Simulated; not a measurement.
**CH2Al+ (triplet): trial inputs and their diagnosis**

3 inputs are run for CH2Al+ (triplet) as typed; the log has to tell whether the result can be used and what must change.

The runs use an electronic-structure code, Gaussian basis; the settings change from run to run.

15 further runs of the same task are left out: 4 for a known fault of the program, 5 that didn't finish, 6 set aside as unsound or not needed.

## 1. What is computed

The geometry is a PBE0/def2-TZVP stationary point (not a proven minimum) of the parent state, kept for this charge and spin.

4 atoms, charge 1, spin multiplicity 3.

Atoms are counted from 1 here; the program's logs count them from 0.

Bond lengths: Al1–C2 1.948 Å, C2–H3 1.088 Å, C2–H4 1.088 Å. Angles: Al1–C2–H3 122.6°, Al1–C2–H4 122.6°, H3–C2–H4 114.8°.

## 2. Try 1

in.yaml reads:

```yaml
crystal:
  periodic: [false, false, false]
  atoms:
    - {symbol: Al, position_ang: [0.000000, 0.000000, 0.367814]}
    - {symbol: C, position_ang: [0.000000, 0.000000, -0.662963]}
    - {symbol: H, position_ang: [0.000000, 0.484908, -0.973047]}
    - {symbol: H, position_ang: [0.000000, -0.484908, -0.973047]}
basis:
  gaussian: {orbitals: 6-31G}
total_charge: 1
magnetization: {spin_polarized: false, initial_magnetization: 2}
correlation: {active_space: {window: {electrons: 6, orbitals: 7}, fixed_orbitals: true}}
scf: {lower_state_search: off}
```

The run is started by

```
> dft run in.yaml --threads 1 --pin off --events-out ev --progress --plain --max-ram 2393MiB
```

What it wrote:

```text
Functional definition: HF
  name "HF"
  cite "Fock, Z. Phys. 61, 126 (1930) doi:10.1007/BF01340294"
  parent pbe
  exchange = exact_x
  correlation = 0
these checks for a lower state are left out or cut short: stability, starts, cluster_reference, orbital_swaps, neighbouring_geometries, increment
334 factors; integrals over basis functions are off by at most 9.5e-5 eV
mean field evaluation 1: about -7566.8962 eV, gradient 4.2e1 eV
mean field evaluation 2: about -7566.9411 eV, gradient 4.2e1 eV
mean field evaluation 4: about -7573.1976 eV, gradient 2.0e0 eV
mean field evaluation 8: about -7573.2284 eV, gradient 1.8e-2 eV
mean field -7573.22841584 eV, -278.3110109634 hartree, gradient 1.0e-6 eV, S^2 2.000000; 0 other end points of the search recorded, 0 dependent functions left out
reference -7573.22841584 eV, -278.3110109634 hartree; 11, 9 occupied and 15, 17 virtual orbitals, 334 factors
state -7573.34637955 eV, -278.3153460498 hartree
Total energy: -7573.34637955 eV, -278.3153460498 hartree
Checks for a lower state left out: stability, starts, cluster_reference, orbital_swaps, neighbouring_geometries, increment
```

Wall time 0.15 s (1 thread of Arm Neoverse V2, shared host).

**Diagnosis.** The run converged, which proves nothing about the input. The coordinates are scaled by the bohr-ångström factor. The shortest distance is 0.58 Å, against 1.09 Å in the geometry of step 1. Its energy belongs to another geometry. Fix: restore the coordinates in ångström.

## 3. Try 2

in.yaml reads:

```yaml
crystal:
  periodic: [false, false, false]
  atoms:
    - {symbol: Al, position_ang: [0.000000, 0.000000, 0.695038]}
    - {symbol: C, position_ang: [0.000000, 0.000000, -1.252764]}
    - {symbol: H, position_ang: [0.000000, 0.916303, -1.838714]}
    - {symbol: H, position_ang: [0.000000, -0.916304, -1.838714]}
basis:
  gaussian: {orbitals: def2-SVPD}
total_charge: 1
magnetization: {spin_polarized: false, initial_magnetization: 2}
correlation: {active_space: {window: {electrons: 2, orbitals: 1}}}
```

The command is unchanged.

What it wrote:

```text
Functional definition: HF
  name "HF"
  cite "Fock, Z. Phys. 61, 126 (1930) doi:10.1007/BF01340294"
  parent pbe
  exchange = exact_x
  correlation = 0
574 factors; integrals over basis functions are off by at most 1.1e-3 eV
mean field evaluation 1: about -7629.4804 eV, gradient 3.0e1 eV
mean field evaluation 2: about -7629.4912 eV, gradient 3.0e1 eV
mean field evaluation 4: about -7632.9187 eV, gradient 3.8e0 eV
mean field evaluation 8: about -7633.1279 eV, gradient 8.6e-1 eV
mean field evaluation 16: about -7628.6483 eV, gradient 1.3e1 eV
mean field evaluation 32: about -7630.2396 eV, gradient 1.5e0 eV
mean field -7633.13744378 eV, -280.5126271325 hartree, gradient 3.1e-6 eV, S^2 2.000000; 3 other end points of the search recorded, 0 dependent functions left out
reference -7633.13744378 eV, -280.5126271325 hartree; 11, 9 occupied and 49, 51 virtual orbitals, 574 factors
Error: 2 electrons in 1 orbitals form no window around the highest filled level of the reference
```

It took 0.48 s on 1 thread of Arm Neoverse V2, shared host.

Diagnosis: The run stopped with an error. The active window can't be built from these electrons and orbitals. To mend it, choose counts that fit the spin, the electrons and the basis.

## 4. Try 3

in.yaml reads:

```yaml
crystal:
  periodic: [false, false, false]
  atoms:
    - {symbol: Al, position_ang: [0.000000, 0.000000, -0.952764]}
    - {symbol: C, position_ang: [0.000000, 0.000000, -1.252764]}
    - {symbol: H, position_ang: [0.000000, 0.916303, -1.838714]}
    - {symbol: H, position_ang: [0.000000, -0.916304, -1.838714]}
basis:
  gaussian: {orbitals: 6-31G}
total_charge: 1
magnetization: {spin_polarized: false, initial_magnetization: 2}
hamiltonian: {xc: {name: B3LYP}}
correlation: {method: ccsdt_q, electrons: outside_noble_gas}
output: {forces: true}
```

Launched as before.

What it wrote, cut to the lines that bear on the results:

```text
Functional definition: B3LYP
  name "B3LYP"
  cite "Stephens, Devlin, Chabalowski & Frisch, J. Phys. Chem. 98, 11623 (1994) doi:10.1021/j100096a001"
  cite "Becke, Phys. Rev. A 38, 3098 (1988) doi:10.1103/PhysRevA.38.3098"
  cite "Lee, Yang & Parr, Phys. Rev. B 37, 785 (1988) doi:10.1103/PhysRevB.37.785"
  cite "Vosko, Wilk & Nusair, Can. J. Phys. 58, 1200 (1980) doi:10.1139/p80-159"
[...]
542 factors; integrals over basis functions are off by at most 1.3e-7 eV
[...]
a density is far from that of the atoms, so the factors are made again for it
593 factors; integrals over basis functions are off by at most 1.1e-7 eV
[...]
mean field -6673.37524098 eV, -245.2420167298 hartree, gradient 5.0e-6 eV, S^2 2.000000; 4 other end points of the search recorded, 0 dependent functions left out
6 core orbitals not correlated: weight in the atoms' cores, before any rotation towards them, 0.676 or more for the frozen orbitals, at most 0.172 for the correlated occupied ones
reference -6646.95083698 eV, -244.2709377938 hartree; 5, 3 occupied and 15, 17 virtual orbitals, 593 factors
second order -1.62138649 eV of doubles, -0.14653543 eV of singles
cycle   1  -2.05581097 eV  change   -2.9e-1 eV  update   4.3e-2
[...]
cycle  13  -2.21227900 eV  change    5.4e-7 eV  update   2.4e-7
perturbative correction 0.00004017 eV, 0.0000014764 hartree
[...]
Total energy: -6649.16307580 eV, -244.3522360712 hartree
Atom 0 at     0.000000     0.000000    -0.952764 Å, force     0.000000     0.000000  7066.609793 eV/Å
Atom 1 at     0.000000     0.000000    -1.252764 Å, force    -0.000000    -0.000000 -7049.568482 eV/Å
Atom 2 at     0.000000     0.916303    -1.838714 Å, force     0.000000     6.543128    -8.520656 eV/Å
Atom 3 at     0.000000    -0.916304    -1.838714 Å, force     0.000000    -6.543128    -8.520656 eV/Å
Dipole moment:    -0.000000    -0.000000     0.465601 e Å
```

Wall time 12 s (1 thread of Arm Neoverse V2, shared host).

What is wrong: The run converged, which proves nothing about the input. One atom lies on top of another. The shortest distance is 0.30 Å, against 1.09 Å in the geometry of step 1. Its energy belongs to another geometry. Fix: restore its position.

## 5. How the runs ended

| try | level | ended | cause | time |
| --- | --- | --- | --- | --- |
| 1 | CASCI(6,7)/6-31G | converged | the coordinates are scaled by the bohr-ångström factor | 0.15 s |
| 2 | CASSCF(2,1)/def2-SVPD | stopped by an error | the active window can't be built from these electrons and orbitals | 0.48 s |
| 3 | CCSDT(Q)/6-31G | converged | one atom lies on top of another | 12 s |

2 converged, 1 stopped by an error. The input that converges on a wrong geometry or spin is the dangerous one: no error points at it, so geometry and ⟨S²⟩ have to be checked.
